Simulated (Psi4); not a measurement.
**C2H4Cl2 (1,1-dichloroethane): B3LYP/6-31G(d) (spherical functions)**

What is the vertical ionisation energy of C2H4Cl2 (1,1-dichloroethane) at B3LYP/6-31G* (spherical functions)? 

The results are computed with Psi4 1.11.

1 further run of the same task is left out (set aside as unsound or not needed).

**Experimental background.**

From NIST CCCBDB, for the gas: dipole moment 2.06 D.

How close the calculation comes is told below.

### 1 The structure to begin with

C2H4Cl2 has 8 atoms, charge 0, and is taken as a singlet. As SMILES, `CC(Cl)Cl`. Geometry: relaxed at PBE0-D4/def2-TZVP.

Bond lengths: C1–C2 1.504 Å, C2–Cl3 1.777 Å, C2–Cl4 1.777 Å, C1–H5 1.090 Å, C1–H6 1.091 Å, C1–H7 1.091 Å, C2–H8 1.087 Å. Some angles: C1–C2–Cl3 110.8°, C1–C2–Cl4 110.8°, Cl3–C2–Cl4 110.4°, C1–C2–H8 112.5°, Cl3–C2–H8 106.0°, Cl4–C2–H8 106.0°, C2–C1–H5 110.4°, C2–C1–H6 109.6°, C2–C1–H7 109.6°, H5–C1–H6 109.0°.

### 2 Energy and gradient at B3LYP/6-31G(d) (spherical functions)

Contents of run.py:

```python
import psi4

psi4.set_memory('2200 MB')
psi4.set_num_threads(1)
psi4.core.set_output_file('run.log', False)

m = psi4.geometry("""
C      0.40254946     1.50822821    -0.00400622
C     -0.35135678    -1.21966704     0.24899031
Cl     2.09343860    -3.24218421    -0.85220979
Cl    -3.20788569    -1.82870687    -1.40918767
H      0.73618061     1.98005503    -1.98128336
H     -1.10182371     2.71334436     0.72941539
H      2.12996701     1.85166704     1.06907476
H     -0.70105060    -1.76271763     2.19918767
units bohr
symmetry c1
no_reorient
no_com
""")

psi4.set_options({
    'puream': True,
    'e_convergence': 1e-09,
    'd_convergence': 1e-08,
    'scf_type': 'pk',
    'dft_radial_points': 99,
    'dft_spherical_points': 590,
})

result, w = psi4.gradient("b3lyp/6-31G*", return_wfn=True)
print('gradient / Eh bohr^-1')
print(result.np.round(6))
print(f'energy = {w.energy():.10f} Eh')
```

Launch:

```
python run.py
```

run.log:

```text
[...]
  Running in c1 symmetry.
[...]
  Nuclear repulsion =  209.822857910005155
[...]
  Multiplicity = 1
[...]
  Nalpha       = 25
  Nbeta        = 25
[...]
    Number of basis functions: 72
[...]
   @RKS iter   1:  -998.85427778980852   -9.40934e-02   7.43271e-03 DIIS/ADIIS
[...]
   @RKS iter  11:  -999.00741964327062    9.09495e-13   1.19946e-09 DIIS
[...]
    Orbital Energies [Eh]
    ---------------------
    Doubly Occupied:
       1A   -101.529764     2A   -101.529748     3A    -10.305442
       4A    -10.199722     5A     -9.463031     6A     -9.462991
       7A     -7.226302     8A     -7.226279     9A     -7.216193
      10A     -7.216191    11A     -7.215947    12A     -7.215939
      13A     -0.914836    14A     -0.825356    15A     -0.752769
      16A     -0.620872    17A     -0.499698    18A     -0.475516
      19A     -0.446702    20A     -0.400840    21A     -0.399301
      22A     -0.329583    23A     -0.321587    24A     -0.305254
      25A     -0.303202
[...]
  @RKS Final Energy:  -999.00741964327062
   => Energetics <=
    Nuclear Repulsion Energy =            209.8228579100051547
    One-Electron Energy =               -1793.3112323614325305
    Two-Electron Energy =                 640.0201910125431368
    DFT Exchange-Correlation Energy =     -55.5392362043865120
    Empirical Dispersion Energy =           0.0000000000000000
    VV10 Nonlocal Energy =                  0.0000000000000000
    Total Energy =                       -999.0074196432706231
[...]
 Multipole Moments:
 ------------------------------------------------------------------------------------
     Multipole            Electronic (a.u.)      Nuclear  (a.u.)        Total (a.u.)
 ------------------------------------------------------------------------------------
 L = 1.  Multiply by 2.5417464519 to convert [e a0] to [Debye]
 Dipole X            :         17.6918300          -17.5751711            0.1166589
 Dipole Y            :         80.3426715          -79.6914325            0.6512390
 Dipole Z            :         35.4998052          -34.9574578            0.5423474
 Magnitude           :                                                    0.8554894
[...]
  -Total Gradient:
     Atom            X                  Y                   Z
    ------   -----------------  -----------------  -----------------
       1       -0.001445582453    -0.005464608066    -0.000174494203
       2        0.000668737072    -0.000608775095    -0.007903171786
       3       -0.010795247332     0.008302429611     0.003745538830
       4        0.012520975290     0.002086231751     0.006195983228
       5       -0.000472449710    -0.001060062497     0.001816859965
       6        0.001142965640    -0.001753747824    -0.000789731229
       7       -0.001675303805    -0.001000165674    -0.001083916284
       8        0.000057656512    -0.000491750445    -0.001799498091
[...]
```

The script printed:

```text
gradient / Eh bohr^-1
[[-1.4460e-03 -5.4650e-03 -1.7400e-04]
 [ 6.6900e-04 -6.0900e-04 -7.9030e-03]
 [-1.0795e-02  8.3020e-03  3.7460e-03]
 [ 1.2521e-02  2.0860e-03  6.1960e-03]
 [-4.7200e-04 -1.0600e-03  1.8170e-03]
 [ 1.1430e-03 -1.7540e-03 -7.9000e-04]
 [-1.6750e-03 -1.0000e-03 -1.0840e-03]
 [ 5.8000e-05 -4.9200e-04 -1.7990e-03]]
energy = -999.0074196433 Eh
```

It took 25 s on 1 thread of Intel Xeon Platinum 8259CL at 2.50GHz (Skylake/Cascade Lake), shared host; peak memory 1.1 GiB.

### 3 The doublet cation at the same level

Contents of c2h4cl2.in:

```
memory 2200 mb

molecule m {
  1 2
  C
  C 1 1.503627
  Cl 2 1.777298 1 110.84227
  Cl 2 1.777298 1 110.84208 3 -122.91601
  H 1 1.090099 2 110.3849 4 -61.4606
  H 1 1.091357 5 109.00453 2 -120.45437
  H 1 1.091366 5 109.00346 6 -119.09256
  H 2 1.087129 1 112.54827 5 179.99766
  symmetry c1
  no_reorient
  no_com
}

set globals {
  basis                6-31G*
  reference            uks
  puream               true
  e_convergence        1e-09
  d_convergence        1e-08
  scf_type             pk
  dft_radial_points    99
  dft_spherical_points 590
  maxiter              100
}

result, w = gradient("b3lyp", return_wfn=True)
oeprop(w, "LOWDIN_CHARGES", "QUADRUPOLE", "MULLIKEN_CHARGES", title="B3LYP")
```

Launch:

```
psi4 -n 1 c2h4cl2.in c2h4cl2.out
```

c2h4cl2.out:

```text
[...]
  Running in c1 symmetry.
[...]
  Nuclear repulsion =  209.822871830091458
[...]
  Multiplicity = 2
[...]
  Nalpha       = 25
  Nbeta        = 24
[...]
    Number of basis functions: 72
[...]
   @UKS iter   1:  -998.46485167672108    2.95333e-01   7.28157e-03 ADIIS/DIIS
[...]
   @UKS iter  18:  -998.60754176665773   -5.11591e-12   9.39220e-09 DIIS
[...]
   @S^2 Observed:                7.540920819E-01
[...]
    Orbital Energies [Eh]
    ---------------------
    Alpha Occupied:
       1A   -101.828884     2A   -101.828868     3A    -10.538020
       4A    -10.395257     5A     -9.758855     6A     -9.758816
       7A     -7.523297     8A     -7.523280     9A     -7.517536
      10A     -7.517533    11A     -7.508335    12A     -7.508328
      13A     -1.182620    14A     -1.108454    15A     -0.975247
      16A     -0.850344    17A     -0.735532    18A     -0.718734
      19A     -0.681817    20A     -0.620811    21A     -0.615402
      22A     -0.594986    23A     -0.589473    24A     -0.580833
      25A     -0.557387
    Alpha Virtual:
[...]
  @UKS Final Energy:  -998.60754176665773
   => Energetics <=
    Nuclear Repulsion Energy =            209.8228718300914579
    One-Electron Energy =               -1780.2806931777554382
    Two-Electron Energy =                 627.0970054631081894
    DFT Exchange-Correlation Energy =     -55.2467258821020337
    Empirical Dispersion Energy =           0.0000000000000000
    VV10 Nonlocal Energy =                  0.0000000000000000
    Total Energy =                       -998.6075417666577323
[...]
  -Total Gradient:
     Atom            X                  Y                   Z
    ------   -----------------  -----------------  -----------------
       1        0.008644483890     0.004711428191    -0.000994149623
       2       -0.029241656387    -0.015906319560     0.023281691581
       3        0.014374506457     0.006489482370    -0.013216861965
       4        0.013260216572     0.008540355172    -0.013217934911
       5        0.001517590089     0.000824247705     0.002951030399
       6       -0.002629747061    -0.004051793047     0.002004179472
       7       -0.004825768279    -0.000009507212     0.002003139580
       8       -0.001092555367    -0.000594048237    -0.002819404776
[...]
 Multipole Moments:
 ------------------------------------------------------------------------------------
     Multipole            Electronic (a.u.)      Nuclear  (a.u.)        Total (a.u.)
 ------------------------------------------------------------------------------------
 L = 1.  Multiply by 2.5417464519 to convert [e a0] to [Debye]
 Dipole X            :         -2.5839494            3.0480507            0.4641013
 Dipole Y            :         -1.4054145            1.6578260            0.2524115
 Dipole Z            :          6.0153105           -6.4488755           -0.4335650
 Magnitude           :                                                    0.6834327
 L = 2.  Multiply by 1.3450342976 to convert [e a0^2] to [Debye ang]
 Quadrupole XX       :       -112.3893663           89.4510586          -22.9383077
 Quadrupole XY       :         93.0999540          -95.0222761           -1.9223221
[...]
  Mulliken Charges: (a.u.)
   Center  Symbol    Alpha    Beta     Spin     Total
       1     C     3.24375  3.22704  0.01671 -0.47080
       2     C     3.18517  3.22463 -0.03945 -0.40980
       3    CL     8.54462  8.04111  0.50351  0.41427
       4    CL     8.54462  8.04112  0.50351  0.41426
       5     H     0.37986  0.38081 -0.00095  0.23933
       6     H     0.38028  0.37202  0.00826  0.24771
       7     H     0.38028  0.37202  0.00826  0.24770
       8     H     0.34141  0.34126  0.00015  0.31733
   Total alpha = 25.00000, Total beta = 24.00000, Total charge =  1.00000
[...]
```

It took 46 s on 1 thread of Intel Xeon Platinum 8259CL at 2.50GHz (Skylake/Cascade Lake), shared host; peak memory 1.1 GiB.

### 4 Results

At B3LYP/6-31G* (spherical functions):

| quantity | value |
| --- | --- |
| singlet C2H4Cl2: total energy | -999.00742 Eh |
| singlet C2H4Cl2: dipole moment | 2.17 D |
| singlet C2H4Cl2: HOMO energy | -8.25 eV |
| singlet C2H4Cl2: LUMO energy | -0.02 eV |
| singlet C2H4Cl2: HOMO–LUMO gap | 8.23 eV |
| singlet C2H4Cl2: largest force on an atom | 0.726 eV/Å |
| doublet cation: total energy | -998.60754 Eh |
| doublet cation: HOMO energy (highest over α and β) | -14.95 eV |
| doublet cation: LUMO energy (lowest over α and β) | -13.50 eV |
| doublet cation: ⟨S²⟩ | 0.754 |
| doublet cation: largest force on an atom | 2.089 eV/Å |
| vertical ionisation energy (to the doublet cation) | 10.881 eV |

**Reading.** The vertical ionisation energy comes to 10.88 eV (251 kcal/mol). The largest force (singlet C2H4Cl2) is 0.73 eV/Å: the shape isn't a stationary point for this species at this level. The negative HOMO energy of the first species, 8.25 eV, lies 2.63 eV below that difference. At B3LYP/6-31G*: The measured dipole moment is 2.06 D (NIST CCCBDB); the computed value is 0.11 D (6 %) too high.
